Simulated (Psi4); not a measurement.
# OF2 (oxygen difluoride) at wB97X-V/cc-pVTZ

What is the vertical ionisation energy of OF2 (oxygen difluoride) at wB97X-V/cc-pVTZ? 

The calculation is run with Psi4 1.11.

**Measured values to compare with.**

NIST CCCBDB quotes, for the gas: dipole moment 0.3 D.

The results are compared with them further down.

## Step 1: Starting point

The species is OF2 (3 atoms), meant as a singlet with charge 0. SMILES: `FOF`. Geometry: relaxed at PBE0-D4/def2-TZVP.

Bond lengths: F1–O2 1.381 Å, O2–F3 1.381 Å. Angles: F1–O2–F3 103.9°.

## Step 2: The energy at wB97X-V/cc-pVTZ

The input, job.py:

```python
import psi4

psi4.set_memory('2200 MB')
psi4.set_num_threads(1)
psi4.core.set_output_file('f2o.out', False)

geom = psi4.geometry("""
0 1
F      1.80145702    -0.64243129     0.92269657
O      0.00098266     1.06563546     0.11723861
F     -1.80243967    -0.42322306    -1.03993518
units bohr
symmetry c1
no_reorient
no_com
""")

options = {'basis': 'cc-pVTZ', 'puream': True, 'e_convergence': 1e-09, 'd_convergence': 1e-08, 'scf_type': 'pk', 'dft_radial_points': 99, 'dft_spherical_points': 590}
psi4.set_options(options)

e_tot, wfn = psi4.energy("wb97x-v", molecule=geom, return_wfn=True)
print('E =', round(e_tot, 9))
for k, v in sorted(psi4.core.scalar_variables().items()):
    print(f'{k:45s} {v:18.10f}')
```

On the command line:

```console
$ python job.py
```

f2o.out:

```text
[...]
  Running in c1 symmetry.
[...]
  Nuclear repulsion =   74.899326465637358
[...]
  Multiplicity = 1
[...]
  Nalpha       = 13
  Nbeta        = 13
[...]
    Number of basis functions: 90
[...]
   @RKS iter   1:  -274.61907369331857   -4.89661e-01   4.52022e-03 DIIS/ADIIS
[...]
   @RKS iter  11:  -274.67173171206576   -2.72848e-12   4.31973e-09 DIIS
[...]
    Orbital Energies [Eh]
    ---------------------
    Doubly Occupied:
       1A    -24.843584     2A    -24.843580     3A    -19.439651
       4A     -1.488551     5A     -1.367046     6A     -1.068983
       7A     -0.736386     8A     -0.694860     9A     -0.675412
      10A     -0.578163    11A     -0.557377    12A     -0.555439
      13A     -0.446041
[...]
  @RKS Final Energy:  -274.67173171206576
   => Energetics <=
    Nuclear Repulsion Energy =             74.8993264656373583
    One-Electron Energy =                -530.2970774430791607
    Two-Electron Energy =                 201.7499507532414214
    DFT Exchange-Correlation Energy =     -21.1331792157014462
    Empirical Dispersion Energy =           0.0000000000000000
    VV10 Nonlocal Energy =                  0.1092477278360166
    Total Energy =                       -274.6717317120657640
[...]
 Multipole Moments:
 ------------------------------------------------------------------------------------
     Multipole            Electronic (a.u.)      Nuclear  (a.u.)        Total (a.u.)
 ------------------------------------------------------------------------------------
 L = 1.  Multiply by 2.5417464519 to convert [e a0] to [Debye]
 Dipole X            :          0.0010907           -0.0009826            0.0001082
 Dipole Y            :          1.1705237           -1.0658055            0.1047182
 Dipole Z            :          0.1287658           -0.1172386            0.0115272
 Magnitude           :                                                    0.1053508
[...]
```

The script printed:

```text
E = -274.671731712
CURRENT ENERGY                                   -274.6717317121
CURRENT REFERENCE ENERGY                         -274.6717317121
DD SOLVATION ENERGY                                 0.0000000000
DFT FUNCTIONAL TOTAL ENERGY                      -274.6717317121
DFT TOTAL ENERGY                                 -274.6717317121
DFT VV10 ENERGY                                     0.1092477278
DFT XC ENERGY                                     -21.1331792157
GRID ELECTRONS ALPHA                               13.0000002587
GRID ELECTRONS BETA                                13.0000002587
GRID ELECTRONS TOTAL                               26.0000005174
NUCLEAR REPULSION ENERGY                           74.8993264656
ONE-ELECTRON ENERGY                              -530.2970774431
PCM POLARIZATION ENERGY                             0.0000000000
PE ENERGY                                           0.0000000000
SCF ITERATION ENERGY                             -274.6717317121
SCF ITERATIONS                                     11.0000000000
SCF TOTAL ENERGY                                 -274.6717317121
TWO-ELECTRON ENERGY                               201.7499507532
XC GRID RADIAL POINTS                              99.0000000000
XC GRID SPHERICAL POINTS                          590.0000000000
XC GRID TOTAL POINTS                           166978.0000000000
```

Run time: 52 s. Hardware: 1 thread of Intel Xeon at 2.50GHz (Skylake/Cascade Lake), shared host; peak memory 0.79 GiB.

## Step 3: The doublet cation

The input, f2o_ase.py:

```python
import numpy as np
from ase.calculators.psi4 import Psi4
from ase import Atoms

a = Atoms(['F', 'O', 'F'], positions=[
    [0.953290, -0.339960, 0.488270],
    [0.000520, 0.563910, 0.062040],
    [-0.953810, -0.223960, -0.550310],
])
calc = Psi4(atoms=a, method='wb97x-v', basis='cc-pVTZ', memory='2200MB', num_threads=1, charge=1, multiplicity=2, label='psi4-calc', reference='uks')
calc.psi4.set_options({'puream': True, 'e_convergence': 1e-09, 'd_convergence': 1e-08, 'scf_type': 'pk', 'dft_radial_points': 99, 'dft_spherical_points': 590, 'maxiter': 100})
a.calc = calc

print(f'energy: {a.get_potential_energy():.6f} eV')
```

On the command line:

```console
$ python f2o_ase.py
```

psi4-calc.dat:

```text
[...]
  Running in c1 symmetry.
[...]
  Nuclear repulsion =   74.899326329014286
[...]
  Multiplicity = 2
[...]
  Nalpha       = 13
  Nbeta        = 12
[...]
    Number of basis functions: 90
[...]
   @UKS iter   1:  -274.01372848154620    1.15684e-01   7.59539e-03 DIIS/ADIIS
[...]
   @UKS iter  15:  -274.19032149746408   -6.13909e-12   9.93777e-09 DIIS
[...]
   @S^2 Observed:                7.544983965E-01
[...]
    Orbital Energies [Eh]
    ---------------------
    Alpha Occupied:
       1A    -25.267199     2A    -25.267193     3A    -19.945374
       4A     -1.906832     5A     -1.763387     6A     -1.496175
       7A     -1.138411     8A     -1.114471     9A     -1.099146
      10A     -0.975864    11A     -0.946512    12A     -0.935007
      13A     -0.897040
    Alpha Virtual:
      14A     -0.384521    15A     -0.352232    16A      0.298329
      17A      0.300039    18A      0.304177    19A      0.446762
      20A      0.493374    21A      0.520359    22A      0.545928
      23A      0.554183    24A      0.585248    25A      0.679740
[...]
  @UKS Final Energy:  -274.19032149746408
   => Energetics <=
    Nuclear Repulsion Energy =             74.8993263290142863
    One-Electron Energy =                -519.7841555106369924
    Two-Electron Energy =                 191.4193697576020554
    DFT Exchange-Correlation Energy =     -20.8308954122748951
    Empirical Dispersion Energy =           0.0000000000000000
    VV10 Nonlocal Energy =                  0.1060333388315000
    Total Energy =                       -274.1903214974640832
[...]
 Multipole Moments:
 ------------------------------------------------------------------------------------
     Multipole            Electronic (a.u.)      Nuclear  (a.u.)        Total (a.u.)
 ------------------------------------------------------------------------------------
 L = 1.  Multiply by 2.5417464519 to convert [e a0] to [Debye]
 Dipole X            :         -0.0001468            0.0004386            0.0002918
 Dipole Y            :         -0.1723221            0.4756448            0.3033227
 Dipole Z            :         -0.0189517            0.0523290            0.0333773
 Magnitude           :                                                    0.3051538
[...]
```

The script printed:

```text
energy: -7461.098682 eV
```

It took 69 s on 1 thread of Intel Xeon at 2.50GHz (Skylake/Cascade Lake), shared host; peak memory 0.82 GiB.

## Step 4: Summary of results

At wB97X-V/cc-pVTZ:

| quantity | value |
| --- | --- |
| singlet OF2: total energy | -274.67173 Eh |
| singlet OF2: dipole moment | 0.27 D |
| singlet OF2: HOMO energy | -12.14 eV |
| singlet OF2: LUMO energy | 0.87 eV |
| singlet OF2: HOMO–LUMO gap | 13.01 eV |
| doublet cation: total energy | -274.19032 Eh |
| doublet cation: HOMO energy (highest over α and β) | -24.41 eV |
| doublet cation: LUMO energy (lowest over α and β) | -14.04 eV |
| doublet cation: ⟨S²⟩ | 0.754 |
| vertical ionisation energy (to the doublet cation) | 13.100 eV |

The vertical ionisation energy comes to 13.10 eV (302 kcal/mol). The negative HOMO energy of the first species, 12.14 eV, lies 0.96 eV below that difference. At wB97X-V/cc-pVTZ: Experiment gives 0.30 D for the dipole moment (NIST CCCBDB), so the computed value is 0.03 D (11 %) too low.
